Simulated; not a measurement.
**H₃S+ (triplet): one geometry, many settings at distance S1–H3 = 5.128 Å**

What do other methods and options give for H₃S+ (triplet) at this geometry, and how long do they take?

Method: the settings change from run to run; program: unnamed code, Gaussian basis.

23 further runs of the same task are left out: 1 for a mislabelled method, 16 that didn't finish, 6 set aside as unsound or not needed.

**1. What is computed**

The geometry derives from a PBE0/def2-TZVP stationary point (not a proven minimum). One bond is set to the value named and the two fragments are kept rigid.

4 atoms, charge 1, spin multiplicity 3.

Atoms are counted from 1 here; the program's logs count them from 0.

Bond lengths: S1–H2 1.357 Å, S1–H4 1.520 Å. Angles: H2–S1–H4 89.9°.

**2. HF/cc-pVDZ**

in.yaml reads:

```yaml
crystal:
  periodic: [false, false, false]
  atoms:
    - {symbol: S, position_ang: [0.000000, -0.039234, -0.103637]}
    - {symbol: H, position_ang: [0.000000, 1.318246, -0.103637]}
    - {symbol: H, position_ang: [0.000000, -0.032788, 5.024359]}
    - {symbol: H, position_ang: [0.000000, -0.037323, -1.623764]}
basis:
  gaussian: {orbitals: cc-pVDZ}
total_charge: 1
magnetization: {spin_polarized: false, initial_magnetization: 2}
hamiltonian: {xc: hf}
output: {forces: true, orbitals: {seedname: orbitals}}
```

The run is started by

```console
$ dft run in.yaml --threads 1 --pin off --events-out ev --progress --plain --max-ram 2393MiB
```

Log:

```text
Functional definition: HF
  name "HF"
  cite "Fock, Z. Phys. 61, 126 (1930) doi:10.1007/BF01340294"
  parent pbe
  exchange = exact_x
  correlation = 0
324 factors; integrals over basis functions are off by at most 1.4e-3 eV
mean field evaluation 1: about -10852.3186 eV, gradient 1.0e1 eV
mean field evaluation 2: about -10852.3364 eV, gradient 1.0e1 eV
mean field evaluation 4: about -10852.9575 eV, gradient 9.4e-1 eV
mean field evaluation 8: about -10852.9674 eV, gradient 1.7e-1 eV
mean field -10852.96788102 eV, -398.8392132217 hartree, gradient 2.6e-5 eV, S^2 2.000000; 0 other end points of the search recorded, 0 dependent functions left out
the calculation of the forces begins
reference -10852.96788102 eV, -398.8392132217 hartree; 10, 8 occupied and 23, 25 virtual orbitals, 324 factors
Total energy: -10852.96788102 eV, -398.8392132217 hartree
Atom 0 at     0.000000    -0.039234    -0.103637 Å, force     0.000000     0.362520    -3.353859 eV/Å
Atom 1 at     0.000000     1.318246    -0.103637 Å, force    -0.000000    -0.078948     0.313521 eV/Å
Atom 2 at     0.000000    -0.032788     5.024359 Å, force     0.000000     0.000051    -0.000872 eV/Å
Atom 3 at     0.000000    -0.037323    -1.623764 Å, force    -0.000000    -0.283623     3.041210 eV/Å
Dipole moment:     0.000000     0.252792    -0.569143 e Å
```

Wall time 0.68 s (1 thread of AMD EPYC, shared host).

**3. NEVPT4(SD)(6,5)/6-31G***

Edit in.yaml of step 2 so:

```diff
@@ -8,6 +8,6 @@
 basis:
-  gaussian: {orbitals: cc-pVDZ}
+  gaussian: {orbitals: "6-31G*"}
 total_charge: 1
 magnetization: {spin_polarized: false, initial_magnetization: 2}
-hamiltonian: {xc: hf}
-output: {forces: true, orbitals: {seedname: orbitals}}
+correlation: {method: fic_nevpt4_sd, electrons: all, active_space: {window: {electrons: 6, orbitals: 5}}}
+accuracy: high
```

Same command.

Log:

```text
Functional definition: HF
  name "HF"
  cite "Fock, Z. Phys. 61, 126 (1930) doi:10.1007/BF01340294"
  parent pbe
  exchange = exact_x
  correlation = 0
420 factors; integrals over basis functions are off by at most 2.9e-9 eV
mean field evaluation 1: about -10851.4472 eV, gradient 1.1e1 eV
mean field evaluation 2: about -10851.4477 eV, gradient 1.1e1 eV
mean field evaluation 4: about -10852.0335 eV, gradient 9.8e-1 eV
mean field evaluation 8: about -10852.0476 eV, gradient 3.8e-4 eV
mean field -10852.04761683 eV, -398.8053941365 hartree, gradient 1.7e-8 eV, S^2 2.000000; 0 other end points of the search recorded, 0 dependent functions left out
reference -10852.04761683 eV, -398.8053941365 hartree; 10, 8 occupied and 15, 17 virtual orbitals, 420 factors
state -10852.69015128 eV, -398.8290068418 hartree
state -10852.69015128 eV, -398.8290068418 hartree; corrected -10855.94505223 eV, -398.9486222458 hartree
Total energy: -10855.94505223 eV, -398.9486222458 hartree
```

Wall time 2.2 s (1 thread of AMD EPYC, shared host).

From the report: 48 determinants; active occupations 2.00, 1.96, 1.00, 1.00, 0.04.

**4. CCSDT(Q)/B on ROHF/6-31G***

Edit in.yaml of step 3 so:

```diff
@@ -11,3 +11,2 @@
 magnetization: {spin_polarized: false, initial_magnetization: 2}
-correlation: {method: fic_nevpt4_sd, electrons: all, active_space: {window: {electrons: 6, orbitals: 5}}}
-accuracy: high
+correlation: {method: ccsdt_q_b, electrons: outside_noble_gas}
```

The command is unchanged.

Log:

```text
Functional definition: HF
  name "HF"
  cite "Fock, Z. Phys. 61, 126 (1930) doi:10.1007/BF01340294"
  parent pbe
  exchange = exact_x
  correlation = 0
422 factors; integrals over basis functions are off by at most 5.1e-8 eV
mean field evaluation 1: about -10851.4458 eV, gradient 1.1e1 eV
mean field evaluation 2: about -10851.4476 eV, gradient 1.1e1 eV
mean field evaluation 4: about -10852.0335 eV, gradient 9.8e-1 eV
mean field evaluation 8: about -10852.0476 eV, gradient 3.7e-4 eV
mean field evaluation 16: about -10852.0443 eV, gradient 1.4e-1 eV
mean field evaluation 32: about -10848.8240 eV, gradient 3.0e0 eV
mean field -10852.04761682 eV, -398.8053941362 hartree, gradient 8.8e-7 eV, S^2 2.000000; 1 other end points of the search recorded, 0 dependent functions left out
determinant -10852.04761682 eV, -398.8053941362 hartree, with singles and doubles -10855.66982820 eV, -398.9385079491 hartree
determinant -10848.88227157 eV, -398.6890698437 hartree, with singles and doubles -10852.52979678 eV, -398.8231139226 hartree
5 core orbitals not correlated: weight in the atoms' cores, before any rotation towards them, 1.000 or more for the frozen orbitals, at most 0.000 for the correlated occupied ones
reference -10852.04761682 eV, -398.8053941362 hartree; 5, 3 occupied and 15, 17 virtual orbitals, 422 factors
second order -2.84425910 eV of doubles, -0.08208287 eV of singles
cycle   1  -3.42076997 eV  change   -4.9e-1 eV  update   5.5e-2
cycle   2  -3.68472550 eV  change   -2.6e-1 eV  update   2.4e-2
cycle   3  -3.70886896 eV  change   -2.4e-2 eV  update   7.3e-3
cycle   4  -3.71183892 eV  change   -3.0e-3 eV  update   3.4e-3
cycle   5  -3.71122744 eV  change    6.1e-4 eV  update   1.6e-3
cycle   6  -3.71208628 eV  change   -8.6e-4 eV  update   6.0e-4
cycle   7  -3.71246346 eV  change   -3.8e-4 eV  update   2.4e-4
cycle   8  -3.71227403 eV  change    1.9e-4 eV  update   8.3e-5
cycle   9  -3.71229285 eV  change   -1.9e-5 eV  update   3.2e-5
cycle  10  -3.71231604 eV  change   -2.3e-5 eV  update   1.4e-5
cycle  11  -3.71230851 eV  change    7.5e-6 eV  update   6.6e-6
cycle  12  -3.71230679 eV  change    1.7e-6 eV  update   2.4e-6
cycle  13  -3.71230526 eV  change    1.5e-6 eV  update   9.5e-7
cycle  14  -3.71230642 eV  change   -1.2e-6 eV  update   3.2e-7
cycle  15  -3.71230650 eV  change   -8.3e-8 eV  update   1.0e-7
perturbative correction -0.00272578 eV, -0.0001001705 hartree
Total energy: -10855.76264910 eV, -398.9419190543 hartree
```

Wall time 8 s (1 thread of AMD EPYC, shared host).

From the report: correlation -3.7150 eV; T1 0.016; largest double amplitude 0.08.

**5. NEVPT4(SD)(4,8)/6-31G**

Edit in.yaml of step 4 so:

```diff
@@ -8,5 +8,5 @@
 basis:
-  gaussian: {orbitals: "6-31G*"}
+  gaussian: {orbitals: 6-31G}
 total_charge: 1
 magnetization: {spin_polarized: false, initial_magnetization: 2}
-correlation: {method: ccsdt_q_b, electrons: outside_noble_gas}
+correlation: {method: fic_nevpt4_sd, electrons: valence, active_space: {window: {electrons: 4, orbitals: 8}, states: [{multiplicity: 3, weights: [1, 1]}, {multiplicity: 5, weights: [1]}]}}
```

Launched as before.

Log:

```text
Functional definition: HF
  name "HF"
  cite "Fock, Z. Phys. 61, 126 (1930) doi:10.1007/BF01340294"
  parent pbe
  exchange = exact_x
  correlation = 0
372 factors; integrals over basis functions are off by at most 7.2e-8 eV
mean field evaluation 1: about -10850.3326 eV, gradient 1.1e1 eV
mean field evaluation 2: about -10850.3337 eV, gradient 1.1e1 eV
mean field evaluation 4: about -10850.9110 eV, gradient 7.8e-1 eV
mean field evaluation 8: about -10850.9212 eV, gradient 1.9e-4 eV
mean field -10850.92123895 eV, -398.7640005127 hartree, gradient 1.2e-6 eV, S^2 2.000000; 0 other end points of the search recorded, 0 dependent functions left out
reference -10850.92123895 eV, -398.7640005127 hartree; 10, 8 occupied and 9, 11 virtual orbitals, 372 factors
state -10851.49172718 eV, -398.7849655685 hartree
state -10847.82346308 eV, -398.6501593495 hartree
state -10851.49172718 eV, -398.7849655685 hartree; corrected -10852.74298002 eV, -398.8309482625 hartree
state -10847.82346308 eV, -398.6501593495 hartree; corrected -10849.54825564 eV, -398.7135443069 hartree
state -10844.40328502 eV, -398.5244701238 hartree
state -10844.40328502 eV, -398.5244701238 hartree; corrected -10845.62842635 eV, -398.5694932375 hartree
Total energy: -10849.30655401 eV, -398.7046619357 hartree
```

It took 7.5 s on 1 thread of AMD EPYC, shared host.

From the report: 384 determinants; active occupations (of the averaged states) 1.32, 1.32, 1.00, 0.35, 0.00, 0.00, 0.00, 0.00.

**6. The runs in one table**

Where basis and cores are those of an earlier UCCSDT(Q)/cc-pVDZ run (-10857.1213 eV), and the state is the same kind, the miss against it is given.

```
                                         level         correlated  functions  energy (eV)  from UCCSDT(Q) (meV)    time
                                    HF/cc-pVDZ                            33  -10852.9679                4153.5  0.68 s
                        NEVPT4(SD)(6,5)/6-31G*                all         25  -10855.9451                         2.2 s
                     CCSDT(Q)/B on ROHF/6-31G*  outside noble gas         25  -10855.7626                           8 s
NEVPT4(SD)(4,8)/6-31G (mean of several states)            valence         19  -10849.3066                         7.5 s
```

**7. Results**

| quantity | value |
| --- | --- |
| runs | 4 |
| quickest | HF/cc-pVDZ, 0.68 s |
| slowest | CCSDT(Q)/B on ROHF/6-31G*, 8 s |

In words: Total energies in different bases, with other cores or another treatment of relativity can't be set against each other. CCSDT(Q)/B on ROHF/6-31G* took 12 times as long as HF/cc-pVDZ; the jobs differ in more than the method. Hartree-Fock, CASSCF and CASCI lack dynamic correlation by design.
